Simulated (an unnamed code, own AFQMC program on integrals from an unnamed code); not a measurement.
# BH (triplet): AFQMC on the coupled-cluster ladder at distance B1–H2 = 0.962 Å, cc-pVTZ

Aim: compute BH (triplet) with auxiliary-field quantum Monte Carlo on the same integrals as coupled cluster, and set the energies side by side.

Program: unnamed code, Gaussian basis, and an in-house AFQMC program on its integrals; all values are calculated. Level of theory: cc-pVTZ, frozen cores. These are calculated values, not measurements.

The runs, in order: Full CI; PBE (unrestricted); r2SCAN (unrestricted); PBE0 (unrestricted); B3LYP (unrestricted); wB97M-V (unrestricted); B2PLYP (unrestricted); CCSD(T) on UHF; Full CI; Full CI (quintet); CCSDT(Q) on UHF; Phaseless AFQMC, CISD trial on UHF; Phaseless AFQMC, single-determinant trial on UHF; Free-projection AFQMC, CISD trial on UHF.

1 further run of the same task is left out (it didn't finish).

### Step 1. What is computed

The geometry derives from a PBE0/def2-TZVP stationary point (not a proven minimum). One bond is set to the value named and the two fragments are kept rigid.

2 atoms, charge 0, spin multiplicity 3.

Atoms are counted from 1 here; the program's logs count them from 0.

Bond lengths: B1–H2 0.962 Å.

### Step 2. Full CI

File in.yaml:

```yaml
crystal:
  periodic: [false, false, false]
  atoms:
    - {symbol: B, position_ang: [0.000000, 0.000000, 0.000000]}
    - {symbol: H, position_ang: [0.000000, 0.000000, 0.962000]}
basis:
  gaussian: {orbitals: cc-pVTZ}
magnetization: {spin_polarized: false, initial_magnetization: 2}
correlation: {method: fci, electrons: outside_noble_gas}
```

Started as:

```sh
dft run in.yaml --threads 1 --pin off --events-out ev --progress --plain --max-ram 1382MiB
```

What it wrote:

```text
Functional definition: HF
  name "HF"
  cite "Fock, Z. Phys. 61, 126 (1930) doi:10.1007/BF01340294"
  parent pbe
  exchange = exact_x
  correlation = 0
474 factors; integrals over basis functions are off by at most 2.6e-7 eV
mean field evaluation 1: about -681.3004 eV, gradient 8.7e0 eV
mean field evaluation 2: about -681.3012 eV, gradient 8.7e0 eV
mean field evaluation 4: about -682.5128 eV, gradient 7.4e-1 eV
mean field evaluation 8: about -682.5209 eV, gradient 5.6e-4 eV
mean field evaluation 16: about -682.5209 eV, gradient 4.8e-4 eV
mean field -682.52094044 eV, -25.0821819320 hartree, gradient 2.5e-6 eV, S^2 2.000000; 2 other end points of the search recorded, 0 dependent functions left out
mean field evaluation 32: about -682.5523 eV, gradient 4.2e-4 eV
1 core orbitals not correlated: weight in the atoms' cores, before any rotation towards them, 1.000 or more for the frozen orbitals, at most 0.000 for the correlated occupied ones
reference -682.52094044 eV, -25.0821819320 hartree; 3, 1 occupied and 40, 42 virtual orbitals, 474 factors
state -684.29072441 eV, -25.1472202933 hartree
Total energy: -684.29072441 eV, -25.1472202933 hartree
```

Run time: 1.8 s. Hardware: 1 thread of Arm Neoverse V1, shared host.

From the report: 203,780 determinants, symmetry B1.

### Step 3. PBE (unrestricted)

File in.yaml:

```yaml
crystal:
  periodic: [false, false, false]
  atoms:
    - {symbol: B, position_ang: [0.000000, 0.000000, 0.000000]}
    - {symbol: H, position_ang: [0.000000, 0.000000, 0.962000]}
basis:
  gaussian: {orbitals: cc-pVTZ}
magnetization: {spin_polarized: true, initial_magnetization: 2}
hamiltonian: {xc: {name: PBE}}
output: {orbitals: {seedname: orbitals}}
```

Launched as before.

What it wrote:

```text
Functional definition: PBE
  name "PBE"
  cite "Perdew, Burke & Ernzerhof, Phys. Rev. Lett. 77, 3865 (1996) doi:10.1103/PhysRevLett.77.3865"
  parent pbe
  parameter kappa = 0.804
  parameter beta = 0.06672455060314922
  exchange = pbe_x(kappa = kappa, mu = beta*pi^2/3)
  correlation = pbe_c(beta = beta)
272 factors; their error is unknown
mean field evaluation 1: about -683.8531 eV, gradient 1.2e1 eV
mean field evaluation 2: about -684.4769 eV, gradient 7.0e0 eV
mean field evaluation 4: about -684.8462 eV, gradient 1.1e-1 eV
mean field evaluation 8: about -684.8404 eV, gradient 8.1e-3 eV
mean field evaluation 16: about -684.8444 eV, gradient 4.3e-2 eV
mean field -684.84037600 eV, -25.1674196165 hartree, gradient 9.9e-6 eV, S^2 2.000974; 1 other end points of the search recorded, 0 dependent functions left out
reference -684.84040664 eV, -25.1674207425 hartree; 4, 2 occupied and 40, 42 virtual orbitals, 272 factors
Total energy: -684.84040664 eV, -25.1674207425 hartree
```

Wall time 0.42 s (1 thread of Arm Neoverse V1, shared host).

From the report: ⟨S²⟩ of the determinant 2.001 (pure triplet: 2.00).

### Step 4. r2SCAN (unrestricted)

Edit in.yaml of step 3 so:

```diff
@@ -8,3 +8,2 @@
 magnetization: {spin_polarized: true, initial_magnetization: 2}
-hamiltonian: {xc: {name: PBE}}
-output: {orbitals: {seedname: orbitals}}
+hamiltonian: {xc: {name: r2SCAN}}
```

Same command.

What it wrote:

```text
Functional definition: r2SCAN
  name "r2SCAN"
  cite "Furness, Kaplan, Ning, Perdew & Sun, J. Phys. Chem. Lett. 11, 8208 (2020) doi:10.1021/acs.jpclett.0c02405"
  cite "Furness, Kaplan, Ning, Perdew & Sun, J. Phys. Chem. Lett. 11, 9248 (2020) doi:10.1021/acs.jpclett.0c03077"
  parent r2scan
  parameter k0 = 0.174
  parameter k1 = 0.065
  parameter a1 = 4.9479
  exchange = r2scan_x(k0 = k0, k1 = k1, a1 = a1)
  correlation = r2scan_c
272 factors; their error is unknown
mean field evaluation 1: about -685.1675 eV, gradient 1.0e1 eV
mean field evaluation 2: about -685.7289 eV, gradient 4.4e0 eV
mean field evaluation 4: about -685.8574 eV, gradient 5.8e-2 eV
mean field evaluation 8: about -685.8502 eV, gradient 5.3e-4 eV
mean field evaluation 16: about -685.8500 eV, gradient 1.1e-1 eV
mean field -685.85015063 eV, -25.2045281499 hartree, gradient 7.7e-6 eV, S^2 2.001909; 1 other end points of the search recorded, 0 dependent functions left out
reference -685.85016138 eV, -25.2045285447 hartree; 4, 2 occupied and 40, 42 virtual orbitals, 272 factors
Total energy: -685.85016138 eV, -25.2045285447 hartree
```

Wall time 0.93 s (1 thread of Arm Neoverse V1, shared host).

From the report: ⟨S²⟩ of the determinant 2.002 (pure triplet: 2.00).

### Step 5. PBE0 (unrestricted)

Edit in.yaml of step 4 so:

```diff
@@ -8,2 +8,3 @@
 magnetization: {spin_polarized: true, initial_magnetization: 2}
-hamiltonian: {xc: {name: r2SCAN}}
+hamiltonian: {xc: {name: PBE0}}
+output: {orbitals: {seedname: orbitals}}
```

Same command.

What it wrote:

```text
Functional definition: PBE0
  name "PBE0"
  cite "Adamo & Barone, J. Chem. Phys. 110, 6158 (1999) doi:10.1063/1.478522"
  cite "Perdew, Burke & Ernzerhof, Phys. Rev. Lett. 77, 3865 (1996) doi:10.1103/PhysRevLett.77.3865"
  parent pbe
  parameter a = 0.25
  parameter kappa = 0.804
  parameter beta = 0.06672455060314922
  exchange = (1 - a)*pbe_x(kappa = kappa, mu = beta*pi^2/3) + a*exact_x
  correlation = pbe_c(beta = beta)
272 factors; their error is unknown
mean field evaluation 1: about -684.6333 eV, gradient 9.1e0 eV
mean field evaluation 2: about -685.0971 eV, gradient 2.8e0 eV
mean field evaluation 4: about -685.1503 eV, gradient 7.5e-2 eV
mean field evaluation 8: about -685.1495 eV, gradient 2.8e-3 eV
mean field -685.14946927 eV, -25.1787785845 hartree, gradient 6.7e-5 eV, S^2 2.001113; 0 other end points of the search recorded, 0 dependent functions left out
reference -685.14949233 eV, -25.1787794320 hartree; 4, 2 occupied and 40, 42 virtual orbitals, 272 factors
Total energy: -685.14949233 eV, -25.1787794320 hartree
```

Run time: 0.3 s. Hardware: 1 thread of Arm Neoverse V1, shared host.

From the report: ⟨S²⟩ of the determinant 2.001 (pure triplet: 2.00).

### Step 6. B3LYP (unrestricted)

Edit in.yaml of step 5 so:

```diff
@@ -8,3 +8,2 @@
 magnetization: {spin_polarized: true, initial_magnetization: 2}
-hamiltonian: {xc: {name: PBE0}}
-output: {orbitals: {seedname: orbitals}}
+hamiltonian: {xc: {name: B3LYP}}
```

Same command.

What it wrote:

```text
Functional definition: B3LYP
  name "B3LYP"
  cite "Stephens, Devlin, Chabalowski & Frisch, J. Phys. Chem. 98, 11623 (1994) doi:10.1021/j100096a001"
  cite "Becke, Phys. Rev. A 38, 3098 (1988) doi:10.1103/PhysRevA.38.3098"
  cite "Lee, Yang & Parr, Phys. Rev. B 37, 785 (1988) doi:10.1103/PhysRevB.37.785"
  cite "Vosko, Wilk & Nusair, Can. J. Phys. 58, 1200 (1980) doi:10.1139/p80-159"
  parameter a0 = 0.2
  parameter ax = 0.72
  parameter ac = 0.81
  exchange = (1 - a0 - ax)*slater_x + ax*b88_x + a0*exact_x
  correlation = (1 - ac)*vwn_rpa_c + ac*lyp_c
272 factors; their error is unknown
mean field evaluation 1: about -685.7270 eV, gradient 1.0e1 eV
mean field evaluation 2: about -686.2666 eV, gradient 3.9e0 eV
mean field evaluation 4: about -686.3702 eV, gradient 9.6e-2 eV
mean field evaluation 8: about -686.3681 eV, gradient 2.1e-4 eV
mean field -686.36809536 eV, -25.2235622675 hartree, gradient 5.0e-6 eV, S^2 2.001038; 0 other end points of the search recorded, 0 dependent functions left out
reference -686.36826097 eV, -25.2235683536 hartree; 4, 2 occupied and 40, 42 virtual orbitals, 272 factors
Total energy: -686.36826097 eV, -25.2235683536 hartree
```

It took 0.33 s on 1 thread of Arm Neoverse V1, shared host.

From the report: ⟨S²⟩ of the determinant 2.001 (pure triplet: 2.00).

### Step 7. wB97M-V (unrestricted)

Edit in.yaml of step 6 so:

```diff
@@ -8,2 +8,3 @@
 magnetization: {spin_polarized: true, initial_magnetization: 2}
-hamiltonian: {xc: {name: B3LYP}}
+hamiltonian: {xc: {name: wB97M-V}}
+output: {orbitals: {seedname: orbitals}}
```

Launched as before.

What it wrote (excerpt; [...] marks lines left out):

```text
Functional definition: wB97M-V
  name "wB97M-V"
  cite "Mardirossian & Head-Gordon, J. Chem. Phys. 144, 214110 (2016) doi:10.1063/1.4952647"
  cite "Becke, J. Chem. Phys. 107, 8554 (1997) doi:10.1063/1.475007"
  cite "Vydrov & Van Voorhis, J. Chem. Phys. 133, 244103 (2010) doi:10.1063/1.3521275"
  # Of w^i u^j: cxij and so on, Table III.
[...]
  gx(w, u) = 1 - cx + cx01*u + cx10*w
  gss(w, u) = css00 + css04*u^4 + css10*w + css20*w^2 + css43*w^4*u^3
  gos(w, u) = cos00 + cos10*w + (cos20 + cos21*u)*w^2 + (cos60 + cos61*u)*w^6
[...]
      + integral(e_c_pw_mod_opposite_spin*gos(b97_w_opposite, b97_u_opposite)) + vv10(b, c)
272 factors; their error is unknown
60 factors; integrals over basis functions are off by at most 1.0e-4 eV
[...]
mean field -685.62287189 eV, -25.1961758101 hartree, gradient 4.0e-5 eV, S^2 2.000514; 0 other end points of the search recorded, 0 dependent functions left out
reference -685.62290129 eV, -25.1961768904 hartree; 4, 2 occupied and 40, 42 virtual orbitals, 272 factors
Total energy: -685.62290129 eV, -25.1961768904 hartree
```

It took 0.9 s on 1 thread of Arm Neoverse V1, shared host.

From the report: ⟨S²⟩ of the determinant 2.001 (pure triplet: 2.00).

### Step 8. B2PLYP (unrestricted)

Edit in.yaml of step 7 so:

```diff
@@ -8,3 +8,3 @@
 magnetization: {spin_polarized: true, initial_magnetization: 2}
-hamiltonian: {xc: {name: wB97M-V}}
-output: {orbitals: {seedname: orbitals}}
+hamiltonian: {xc: {name: B2PLYP}}
+correlation: {electrons: outside_noble_gas}
```

Same command.

What it wrote (excerpt; [...] marks lines left out):

```text
Functional definition: B2PLYP
  name "B2PLYP"
  cite "Grimme, J. Chem. Phys. 124, 034108 (2006) doi:10.1063/1.2148954"
  cite "Becke, Phys. Rev. A 38, 3098 (1988) doi:10.1103/PhysRevA.38.3098"
  cite "Lee, Yang & Parr, Phys. Rev. B 37, 785 (1988) doi:10.1103/PhysRevB.37.785"
[...]
248 factors; integrals over basis functions are off by at most 1.3e-3 eV
[...]
mean field -685.00161155 eV, -25.1733449137 hartree, gradient 2.8e-6 eV, S^2 2.001425; 0 other end points of the search recorded, 0 dependent functions left out
1 core orbitals not correlated: weight in the atoms' cores, before any rotation towards them, 1.000 or more for the frozen orbitals, at most 0.000 for the correlated occupied ones
reference -685.00171601 eV, -25.1733487527 hartree; 3, 1 occupied and 40, 42 virtual orbitals, 248 factors
second order -1.65949254 eV of doubles, -0.00000000 eV of singles
Total energy: -685.44977900 eV, -25.1898147637 hartree
```

It took 0.39 s on 1 thread of Arm Neoverse V1, shared host.

From the report: ⟨S²⟩ of the determinant 2.001 (pure triplet: 2.00).

### Step 9. CCSD(T) on UHF

Edit in.yaml of step 8 so:

```diff
@@ -8,3 +8,2 @@
 magnetization: {spin_polarized: true, initial_magnetization: 2}
-hamiltonian: {xc: {name: B2PLYP}}
-correlation: {electrons: outside_noble_gas}
+correlation: {method: ccsd_t, electrons: outside_noble_gas, hamiltonian_folder: ham}
```

Same command.

What it wrote (excerpt; [...] marks lines left out):

```text
Functional definition: HF
  name "HF"
  cite "Fock, Z. Phys. 61, 126 (1930) doi:10.1007/BF01340294"
  parent pbe
[...]
248 factors; integrals over basis functions are off by at most 1.3e-3 eV
[...]
mean field -682.55227943 eV, -25.0833336184 hartree, gradient 2.4e-6 eV, S^2 2.002358; 2 other end points of the search recorded, 0 dependent functions left out
1 core orbitals not correlated: weight in the atoms' cores, before any rotation towards them, 1.000 or more for the frozen orbitals, at most 0.000 for the correlated occupied ones
reference -682.55227943 eV, -25.0833336184 hartree; 3, 1 occupied and 40, 42 virtual orbitals, 248 factors
second order -1.35378930 eV of doubles, -0.00000000 eV of singles
cycle   1  -1.59633689 eV  change   -2.4e-1 eV  update   3.5e-2
[...]
cycle   9  -1.69986020 eV  change   -2.6e-6 eV  update   1.8e-6
perturbative correction -0.03061221 eV, -0.0011249780 hartree
Total energy: -684.28275184 eV, -25.1469273065 hartree
```

Wall time 0.54 s (1 thread of Arm Neoverse V1, shared host).

From the report: ⟨S²⟩ of the determinant 2.002 (pure triplet: 2.00); correlation -1.7305 eV; T1 0.014; largest double amplitude 0.04.

This run also writes the integrals to the folder ham.

(Part 1 of 2 ends here.)
